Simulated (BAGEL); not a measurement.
# C3H6 (SMILES C=CC) at HF/cc-pVDZ (density fitting with qzvpp-jkfit)

Aim: the vertical ionisation energy of C3H6 at HF/cc-pVDZ (density fitting with qzvpp-jkfit), from 2 runs. 

Program for the calculation: BAGEL 1.2.2.

**Measured values to compare with.**

From NIST CCCBDB, for the gas: dipole moment 0.36 D.

The runs below are set against these values where they give the same quantity.

### 1 The structure to begin with

C3H6: 9 atoms, total charge 0, spin state singlet. As SMILES, `C=CC`. Geometry: relaxed at PBE0-D4/def2-TZVP.

Bond lengths: C1–C2 1.325 Å, C2–C3 1.490 Å, C1–H4 1.086 Å, C1–H5 1.084 Å, C2–H6 1.088 Å, C3–H7 1.095 Å, C3–H8 1.095 Å, C3–H9 1.092 Å. Some angles: C1–C2–C3 125.1°, C1–C2–H6 118.7°, C3–C2–H6 116.2°, C2–C1–H4 121.4°, C2–C1–H5 121.6°, C2–C3–H7 111.0°, C2–C3–H8 111.0°, C2–C3–H9 111.5°, H4–C1–H5 117.0°, H7–C3–H8 106.6°.

### 2 A single-point energy at HF/cc-pVDZ (density fitting with qzvpp-jkfit)

Contents of calc.json:

```json
{ "bagel": [

{
  "title": "molecule",
  "basis": "cc-pvdz.json",
  "df_basis": "qzvpp-jkfit",
  "angstrom": true,
  "geometry": [
    { "atom": "C", "xyz": [   -1.129400,    0.554100,   -0.580200 ] },
    { "atom": "C", "xyz": [    0.157600,    0.266300,   -0.447400 ] },
    { "atom": "C", "xyz": [    0.744900,   -0.543600,    0.656400 ] },
    { "atom": "H", "xyz": [   -1.864800,    0.202700,    0.137400 ] },
    { "atom": "H", "xyz": [   -1.495500,    1.149800,   -1.408200 ] },
    { "atom": "H", "xyz": [    0.857000,    0.641500,   -1.192300 ] },
    { "atom": "H", "xyz": [    1.261600,   -1.425300,    0.264300 ] },
    { "atom": "H", "xyz": [    1.490400,    0.033400,    1.212800 ] },
    { "atom": "H", "xyz": [   -0.021900,   -0.879100,    1.357300 ] }
  ]
},
{ "title": "hf" },
{ "title": "print", "file": "orbitals.molden", "orbitals": true }

]}
```

The basis set cc-pVDZ is read from a file made from the Basis Set Exchange's data (not shown).

On the command line:

```sh
$ BAGEL_NUM_THREADS=1 BAGEL calc.json > calc.out
```

Output:

```text
* using 1 threads per process

  ===============================================================
  ===============================================================

  *** Geometry ***

  { "atom" : "C", "xyz" : [     -2.134257,      1.047097,     -1.096419 ] },
  { "atom" : "C", "xyz" : [      0.297821,      0.503234,     -0.845463 ] },
  { "atom" : "C", "xyz" : [      1.407657,     -1.027255,      1.240416 ] },
  { "atom" : "H", "xyz" : [     -3.523961,      0.383047,      0.259648 ] },
  { "atom" : "H", "xyz" : [     -2.826085,      2.172807,     -2.661112 ] },
  { "atom" : "H", "xyz" : [      1.619495,      1.212259,     -2.253120 ] },
  { "atom" : "H", "xyz" : [      2.384078,     -2.693427,      0.499455 ] },
  { "atom" : "H", "xyz" : [      2.816448,      0.063117,      2.291860 ] },
  { "atom" : "H", "xyz" : [     -0.041385,     -1.661258,      2.564925 ] },

  Number of auxiliary basis functions:      333

  Since a DF basis is specified, we compute 2- and 3-index integrals:
    o Being stored without compression. Storage requirement is 0.014 GB

  Number of basis functions:       72
  Number of electrons      :       24

    * METHOD: MOLECULE                             0.11

  *** RHF ***

  === Nuclear Repulsion ===
    70.9981208614

      * DIIS with orbital gradients will be used.

  === RHF iteration (cc-pvdz.json) ===
      0       -116.96024392          0.01638697           0.02
      1       -117.06777842          0.00615647           0.02
      2       -117.08117722          0.00165476           0.02
      3       -117.08231788          0.00020129           0.02
      4       -117.08233757          0.00009435           0.02
      5       -117.08234135          0.00002238           0.02
      6       -117.08234180          0.00000913           0.02
      7       -117.08234186          0.00000315           0.02
      8       -117.08234187          0.00000102           0.02
      9       -117.08234187          0.00000023           0.02
     10       -117.08234187          0.00000009           0.02
     11       -117.08234187          0.00000003           0.02
     12       -117.08234187          0.00000001           0.02
    * SCF iteration converged.

    * Permanent dipole moment:
           (   -0.128981,     0.052799,    -0.050171) a.u.

    * METHOD: HF                                   0.36

    * METHOD: PRINT                                0.01

  ===============================================================
```

It took 0.62 s on 1 thread of Arm Neoverse V1, shared host.

### 3 The doublet cation, same level

Contents of hf.json:

```json
{ "bagel" : [

{
  "title" : "molecule",
  "basis" : "cc-pvdz.json",
  "df_basis" : "qzvpp-jkfit",
  "angstrom" : true,
  "geometry" : [
    { "atom" : "C", "xyz" : [   -1.129400,    0.554100,   -0.580200 ] },
    { "atom" : "C", "xyz" : [    0.157600,    0.266300,   -0.447400 ] },
    { "atom" : "C", "xyz" : [    0.744900,   -0.543600,    0.656400 ] },
    { "atom" : "H", "xyz" : [   -1.864800,    0.202700,    0.137400 ] },
    { "atom" : "H", "xyz" : [   -1.495500,    1.149800,   -1.408200 ] },
    { "atom" : "H", "xyz" : [    0.857000,    0.641500,   -1.192300 ] },
    { "atom" : "H", "xyz" : [    1.261600,   -1.425300,    0.264300 ] },
    { "atom" : "H", "xyz" : [    1.490400,    0.033400,    1.212800 ] },
    { "atom" : "H", "xyz" : [   -0.021900,   -0.879100,    1.357300 ] }
  ]
},
{ "title" : "uhf", "charge" : 1, "nopen" : 1 },
{ "title" : "print", "file" : "orbitals.molden", "orbitals" : true }

]}
```

The basis set cc-pVDZ is read from a file made from the Basis Set Exchange's data (not shown).

On the command line:

```sh
$ BAGEL_NUM_THREADS=1 BAGEL hf.json > hf.out
```

Output:

```text
* using 1 threads per process

  ===============================================================
  ===============================================================

  *** Geometry ***

  { "atom" : "C", "xyz" : [     -2.134257,      1.047097,     -1.096419 ] },
  { "atom" : "C", "xyz" : [      0.297821,      0.503234,     -0.845463 ] },
  { "atom" : "C", "xyz" : [      1.407657,     -1.027255,      1.240416 ] },
  { "atom" : "H", "xyz" : [     -3.523961,      0.383047,      0.259648 ] },
  { "atom" : "H", "xyz" : [     -2.826085,      2.172807,     -2.661112 ] },
  { "atom" : "H", "xyz" : [      1.619495,      1.212259,     -2.253120 ] },
  { "atom" : "H", "xyz" : [      2.384078,     -2.693427,      0.499455 ] },
  { "atom" : "H", "xyz" : [      2.816448,      0.063117,      2.291860 ] },
  { "atom" : "H", "xyz" : [     -0.041385,     -1.661258,      2.564925 ] },

  Number of auxiliary basis functions:      333

  Since a DF basis is specified, we compute 2- and 3-index integrals:
    o Being stored without compression. Storage requirement is 0.014 GB

  Number of basis functions:       72
  Number of electrons      :       24

    * METHOD: MOLECULE                             0.11

  *** Open-shell HF ***

  === Nuclear Repulsion ===
    70.9981208614

      * DIIS with orbital gradients will be used.

  === UHF iteration (cc-pvdz.json) ===
      0       -116.67598677          0.02369511           0.04
      1       -116.76293700          0.00822171           0.04
      2       -116.77230669          0.00335866           0.04
      3       -116.77403574          0.00144668           0.04
      4       -116.77464233          0.00041442           0.04
      5       -116.77474785          0.00007345           0.04
      6       -116.77475371          0.00001813           0.04
      7       -116.77475476          0.00000921           0.04
      8       -116.77475514          0.00000253           0.04
      9       -116.77475519          0.00000119           0.04
     10       -116.77475520          0.00000061           0.04
     11       -116.77475520          0.00000034           0.04
     12       -116.77475520          0.00000014           0.04
     13       -116.77475520          0.00000005           0.04
     14       -116.77475520          0.00000002           0.04
     15       -116.77475520          0.00000001           0.04
    * SCF iteration converged.

    * S^2 (UHF) is 0.7549

    * Permanent dipole moment:
           (    0.364921,    -0.342725,     0.439104) a.u.

    * METHOD: UHF                                  0.76

    * METHOD: PRINT                                0.01

  ===============================================================
```

Run time: 1 s. Hardware: 1 thread of Arm Neoverse V1, shared host.

### 4 Results

At HF/cc-pVDZ (density fitting with qzvpp-jkfit):

```
                                          quantity          value
                        singlet C3H6: total energy  -117.08234 Eh
                       singlet C3H6: dipole moment         0.38 D
                         singlet C3H6: HOMO energy       -9.73 eV
                         singlet C3H6: LUMO energy        4.91 eV
                       singlet C3H6: HOMO–LUMO gap       14.64 eV
                      doublet cation: total energy  -116.77476 Eh
                              doublet cation: ⟨S²⟩          0.755
vertical ionisation energy (to the doublet cation)       8.370 eV
```

What this shows: Removing an electron at fixed nuclei costs 8.37 eV (808 kJ/mol). The negative HOMO energy of the first species, 9.73 eV, lies 1.36 eV above that difference. At HF/cc-pVDZ: Experiment gives 0.36 D for the dipole moment (NIST CCCBDB), so the computed value is 0.02 D (5 %) too high.
